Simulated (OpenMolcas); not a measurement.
**CH (SMILES [CH]) at 6 levels**

We compute a comparison of 6 runs (UB3LYP/6-31G*, UM06-2X/6-31G*, UPBE0/6-31G*, USVWN5/6-31G*, ROMP2/6-31G*, ROCCSD(T)/6-31G*) of CH. 

The calculation is run with OpenMolcas 26.06.

1 further run of the same task is left out (it didn't finish).

**Experimental background.**

**Q: What was measured, and how?**

A: Both sources treat gas-phase CH. One fits rovibronic lines from laboratory and stellar spectra together [1]. The other records the C²Σ⁺–X²Π bands by pulsed cavity ring-down spectroscopy in a supersonic acetylene/argon slit-jet plasma, and fits them jointly with earlier lines [2]. Uncertainties on the fitted constants are one standard deviation. Values are for ¹²CH unless ¹³CH is named.

**Q: How long is the bond?**

A: In the X²Π ground state the equilibrium length is 1.1198 Å [1]. It is 1.1037 Å in A²Δ and 1.1637 Å in B²Σ⁻ [1]; the last appears to rest on two fitted levels, v = 0 and 1.

For C²Σ⁺ the sources disagree: 1.12777 Å [1] against 1.115798 ± 0.000017 Å [2]. The second is consistent with the equilibrium rotational constant of 14.5634 ± 0.0004 cm⁻¹ [2]. The first is the length that follows from the v = 0 constant, so it appears to be an r₀ value listed as r_e, and the shorter length is the one to compare with a computed minimum.

**Q: What are the rotational constants of the individual levels?**

A: For v = 0 they are 14.19225 ± 0.00006 cm⁻¹ in X²Π, 14.57906 ± 0.00006 cm⁻¹ in A²Δ and 12.6403 ± 0.0002 cm⁻¹ in B²Σ⁻ [1]. Ground-state ¹³CH has 14.1084 ± 0.0001 cm⁻¹ [1].

For C²Σ⁺, v = 0, the two fits give 14.25572 ± 0.00009 cm⁻¹ [1] and 14.25556 ± 0.00004 cm⁻¹ [2], the latter from a larger set of lines. The constant falls to 13.5144 ± 0.0003 cm⁻¹ in v = 1 and 12.6058 ± 0.0004 cm⁻¹ in v = 2 [2].

**Q: What are the vibrational frequencies?**

A: The ground-state fundamental lies at 2732.979 ± 0.001 cm⁻¹, and at 2725.167 ± 0.002 cm⁻¹ in ¹³CH [1]. The harmonic frequency of the ground state is 2860.92 cm⁻¹ [1]. Anharmonicity thus lowers the fundamental by 128 cm⁻¹, and a harmonic calculation is to be set against the higher figure.

The harmonic frequency is 2923.38 cm⁻¹ in A²Δ [1]. In C²Σ⁺ it is 2853.17 cm⁻¹ [1] or 2853.42 ± 0.03 cm⁻¹ [2].

**Q: What are the electronic and dissociation energies?**

A: Measured between potential minima, A²Δ lies 23148.74 cm⁻¹ above the ground state [1]. C²Σ⁺ lies 31809.64 cm⁻¹ [1] or 31809.54 ± 0.01 cm⁻¹ [2] above it. The C–X origin between the v = 0 levels is at 31791.6484 ± 0.0006 cm⁻¹ [2].

The spin-orbit constant for v = 0 is 28.143 ± 0.008 cm⁻¹ in ground-state ¹³CH and −1.102 ± 0.001 cm⁻¹ in A²Δ of ¹²CH [1].

The ground-state well depth D_e is 29374 ± 10 cm⁻¹, quoted from earlier work [1]. The dissociation energy from the lowest level, D₀, is given as 27960 ± 10 cm⁻¹ [1]. The two differ by the zero-point energy and do not appear to be independent determinations.

Sources

[1] "CH in stellar atmospheres: an extensive linelist" (2014, arXiv:1410.4005)
[2] "Cavity Ring-down UV spectroscopy of the C$^2\Sigma^+$-X$^2\Pi$ electronic transition of CH" (2019, arXiv:1905.00251)

The runs below aren't set against these values.

## Step 1: The structure to begin with

The species is CH (2 atoms), meant as a doublet with charge 0. SMILES: `[CH]`. The shape is that of a PBE0-D4/def2-TZVP optimisation.

Bond lengths: C1–H2 1.122 Å.

## Step 2: The energy at UB3LYP/6-31G(d) (spherical functions) (run 1)

test.input reads:

```
&GATEWAY
  BasLib
  $CurrDir
  Coord
  2
  angstrom
  C        0.000000       0.000000      -0.004060
  H        0.000000       0.000000       1.118400
  Basis
  6-31Gs
  Group
  NoSym

&SEWARD
  GridInput
  Grid=UltraFine
  End of Grid

&SCF
  UHF
  Spin
  2
  KSDFT
  B3LYP
  Thresholds
  1e-10 1e-07 1e-07 1e-05
  PrOrbitals
  1 1
```

The basis set 6-31G* is read from a file made from the Basis Set Exchange's data (not shown).

On the command line:

```bash
$ export MOLCAS_MEM=1860
$ pymolcas test.input > test.log
```

Standard output:

```text
--- Start Module: gateway ---
[...]
--- Stop Module: gateway /rc=_RC_ALL_IS_WELL_ ---
--- Start Module: seward ---
[...]
      Basis functions           16
--- Stop Module: seward /rc=_RC_ALL_IS_WELL_ ---
--- Start Module: scf ---
[...]
       Convergence after  10 Iterations
[...]
::    Total KS-DFT energy                             -38.4776426138
[...]
      Total spin, S                                     0.5010726878
[...]
      Total electronic charge=    7.000000
      Total            charge=   -0.000000
[...]
      Dipole Moment (debye):
      Origin of the operator (angstrom)=    0.0000    0.0000    0.0829
                   X= -1.2701E-16               Y= -5.3038E-16               Z=  1.4070E+00           Total=  1.4070E+00
      Quadrupole Moment (debye*angstrom):
[...]
--- Stop Module: scf /rc=_RC_ALL_IS_WELL_ ---
[...]
```

It took 3.9 s on 1 thread of Arm Neoverse V1, shared host; peak memory 0.37 GiB.

## Step 3: The energy at UM06-2X/6-31G(d) (spherical functions) (run 2)

test.input reads:

```
>>> EXPORT MOLCAS_PRINT=2

&gateway
 baslib
 $CurrDir
 coord
 2
 angstrom
 C        0.000000       0.000000      -0.004060
 H        0.000000       0.000000       1.118400
 basis
 6-31Gs
 group
 NoSym

&seward
 gridinput
 Grid=UltraFine
 End of Grid

&scf
 uhf
 spin
 2
 ksdft
 M062X
 thresholds
 1e-10 1e-07 1e-07 1e-05
 prorbitals
 1 1
```

The basis set 6-31G* is read from a file made from the Basis Set Exchange's data (not shown).

On the command line:

```bash
$ export MOLCAS_MEM=1860
$ pymolcas test.input > test.log
```

Standard output:

```text
--- Start Module: gateway ---
[...]
--- Stop Module: gateway /rc=_RC_ALL_IS_WELL_ ---
--- Start Module: seward ---
[...]
      Basis functions           16
--- Stop Module: seward /rc=_RC_ALL_IS_WELL_ ---
--- Start Module: scf ---
[...]
       Convergence after  36 Iterations
[...]
::    Total KS-DFT energy                             -38.4527483831
[...]
      Total spin, S                                     0.5008682846
[...]
      Total electronic charge=    7.000000
      Total            charge=   -0.000000
[...]
      Dipole Moment (debye):
      Origin of the operator (angstrom)=    0.0000    0.0000    0.0829
                   X=  6.9585E-10               Y= -1.7198E-09               Z=  1.4415E+00           Total=  1.4415E+00
      Quadrupole Moment (debye*angstrom):
[...]
--- Stop Module: scf /rc=_RC_ALL_IS_WELL_ ---
[...]
```

It took 11 s on 1 thread of Arm Neoverse V1, shared host; peak memory 0.37 GiB.

## Step 4: The energy at UPBE0/6-31G(d) (spherical functions) (run 3)

test.input reads:

```
>>> EXPORT MOLCAS_PRINT=2

&gateway
 baslib=$CurrDir
 coord
 2
 angstrom
 C        0.000000       0.000000      -0.004060
 H        0.000000       0.000000       1.118400
 basis=6-31Gs
 group=NoSym

&seward
 gridinput
 Grid=UltraFine
 End of Grid

&scf
 uhf
 spin=2
 ksdft=PBE0
 thresholds=1e-10 1e-07 1e-07 1e-05
 prorbitals=1 1
```

The basis set 6-31G* is read from a file made from the Basis Set Exchange's data (not shown).

On the command line:

```bash
$ export MOLCAS_MEM=1860
$ pymolcas test.input > test.log
```

Standard output:

```text
--- Start Module: gateway ---
[...]
--- Stop Module: gateway /rc=_RC_ALL_IS_WELL_ ---
--- Start Module: seward ---
[...]
      Basis functions           16
--- Stop Module: seward /rc=_RC_ALL_IS_WELL_ ---
--- Start Module: scf ---
[...]
       Convergence after  10 Iterations
[...]
::    Total KS-DFT energy                             -38.4202575319
[...]
      Total spin, S                                     0.5012447518
[...]
      Total electronic charge=    7.000000
      Total            charge=   -0.000000
[...]
      Dipole Moment (debye):
      Origin of the operator (angstrom)=    0.0000    0.0000    0.0829
                   X=  3.0298E-16               Y=  7.1452E-16               Z=  1.4465E+00           Total=  1.4465E+00
      Quadrupole Moment (debye*angstrom):
[...]
--- Stop Module: scf /rc=_RC_ALL_IS_WELL_ ---
[...]
```

Wall time 3.6 s (1 thread of Arm Neoverse V1, shared host); peak memory 0.37 GiB.

Runs 4 to 5 aren't shown in full; the table further down has their settings and results.

## Step 5: The energy at ROCCSD(T)/6-31G(d) (spherical functions) (run 6)

test.input reads:

```
* CH CCSD(T)

&gateway
 baslib=$CurrDir
 coord
 2
 angstrom
 C        0.000000       0.000000      -0.004060
 H        0.000000       0.000000       1.118400
 basis=6-31Gs
 group=NoSym

&seward

&scf
 uhf
 spin=2
 thresholds=1e-10 1e-07 1e-07 1e-05
 prorbitals=1 1

&rasscf
 fileorb=$Project.UnaOrb
 spin=2
 nactel=1 0 0
 inactive=3
 ras2=1
 outorbitals=Canonical
 orblisting=Nothing

&motra
 jobiph
 frozen=1

&ccsdt
 cct
 triples=3
 iterations=80
 accuracy=1e-08
 extrapolation=5 4
```

The basis set 6-31G* is read from a file made from the Basis Set Exchange's data (not shown).

On the command line:

```bash
$ export MOLCAS_MEM=1860
$ pymolcas test.input > test.log
```

Standard output:

```text
--- Start Module: gateway ---
[...]
--- Stop Module: gateway /rc=_RC_ALL_IS_WELL_ ---
[...]
      Basis functions           16
[...]
       Convergence after  12 Iterations
[...]
::    Total SCF energy                                -38.2644120743
[...]
      Total spin, S                                     0.5029678199
[...]
      Number of active orbitals                  1
[...]
      Spin quantum number                      0.5
[...]
      Active orbitals                            1
[...]
      Number of CSFs                             1
[...]
      Number of root(s) required                 1
[...]
      Convergence after  7 iterations
[...]
      printout of CI-coefficients larger than  0.05 for root  1
      energy=     -38.260848
      conf/sym  1     Coeff  Weight
             1  u   1.00000 1.00000
      Natural orbitals and occupation numbers for root  1
      sym 1:   1.000000
      ************************************************************************************************************************
      *                                                    Final results                                                     *
[...]
::    RASSCF root number  1 Total energy:    -38.26084786
[...]
      Total electronic charge=    7.000000
      Total            charge=   -0.000000
[...]
      Dipole Moment (debye):
      Origin of the operator (angstrom)=    0.0000    0.0000    0.0829
                   X=  3.2655E-16               Y= -4.2795E-16               Z=  1.5562E+00           Total=  1.5562E+00
      Quadrupole Moment (debye*angstrom):
[...]
--- Start Module: motra ---
[...]
      *** WARNING: Default frozen orbitals is overwritten by user input.
      *** Default values:   1
[...]
--- Stop Module: motra /rc=_RC_ALL_IS_WELL_ ---
--- Start Module: ccsdt ---
[...]
      Convergence after                    16  Iterations
      Total energy (diff) :     -38.36062136      -0.00000000
[...]
 METHOD                       : CCSD+T(CCSD)+<T3(1)WT1>+<T3(1)UT2> = CCSD(T)
[...]
       CCSD     =       -38.3606213573076
[...]
--- Stop Module: ccsdt /rc=_RC_ALL_IS_WELL_ ---
[...]
```

It took 2.4 s on 1 thread of Arm Neoverse V1, shared host; peak memory 0.37 GiB.

## Step 6: Overview of the runs

```
run                                   level  integration grid  frozen core orbitals  energy (Eh)  dipole moment (D)  HOMO energy (eV)  LUMO energy (eV)  wall time
  1     UB3LYP/6-31G* (spherical functions)         UltraFine                     –   -38.477643               1.41             -6.68             -3.59      3.9 s
  2    UM06-2X/6-31G* (spherical functions)         UltraFine                     –   -38.452748               1.44             -8.09             -2.00       11 s
  3      UPBE0/6-31G* (spherical functions)         UltraFine                     –   -38.420258               1.45             -7.05             -3.38      3.6 s
  4     USVWN5/6-31G* (spherical functions)         UltraFine                     –   -38.070202               1.43             -5.31             -5.23      2.8 s
  5      ROMP2/6-31G* (spherical functions)                 –                     1   -38.339659                  –                 –                 –      2.4 s
  6  ROCCSD(T)/6-31G* (spherical functions)                 –                     1   -38.362325                  –                 –                 –      2.4 s
```

## Step 7: Summary of results

| quantity | value |
| --- | --- |
| run 6: total energy | -38.36232 Eh |
| run 6: (T) correction | -1.70 mEh |

Over runs 1, 2, 3, 4 the dipole moment (its size) runs from 1.41 D (UB3LYP/6-31G*) to 1.45 D (UPBE0/6-31G*). Totals of different functionals can't be ranked against each other. All runs together took 26 s, the longest 11 s.
